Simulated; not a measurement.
Chalcopyrite AgAlSe2 was calculated with HSE06 (plane waves, PAW).

Numerical settings: plane-wave cutoff 460 eV, 6×6×6 k mesh, Fermi–Dirac smearing 0.01 eV, no spin polarisation, scalar-relativistic PAW data made under PBE.

Cell (measured lattice):

```cif
data_Ag2Al2Se4
_chemical_formula_sum 'Al2 Ag2 Se4'
_space_group_name_H-M_alt 'P 1'
_space_group_IT_number 1
_cell_length_a 6.82582
_cell_length_b 6.82582
_cell_length_c 6.82582
_cell_angle_alpha 128.322
_cell_angle_beta 128.322
_cell_angle_gamma 76.104
loop_
_space_group_symop_operation_xyz
  'x, y, z'
loop_
_atom_site_label
_atom_site_type_symbol
_atom_site_fract_x
_atom_site_fract_y
_atom_site_fract_z
_atom_site_occupancy
Al1 Al 0.50000 0.50000 0.00000 1
Al2 Al 0.25000 0.75000 0.50000 1
Ag1 Ag 0.00000 0.00000 0.00000 1
Ag2 Ag 0.75000 0.25000 0.50000 1
Se1 Se 0.87500 0.84509 0.47009 1
Se2 Se 0.15491 0.62500 0.02991 1
Se3 Se 0.37500 0.40491 0.52991 1
Se4 Se 0.59509 0.12500 0.97009 1
```

Give the computed band gap.


- band gap: 2.29 eV (on the SCF k mesh)

Measured, for comparison: band gap 2.55 eV (temperature not stated, no zero-point or thermal correction, direct or pseudo-direct at Γ; as tabulated in Ghosh et al. (2024), arXiv:2401.16805).

Note: cell and atoms aren't relaxed at this level (largest force component 0.39 eV/Å, pressure 2.2 GPa).

Spin–orbit coupling is not included.

Computed values are for the static lattice.

It cost about 22 core-minutes (a rough figure) of CPU time.
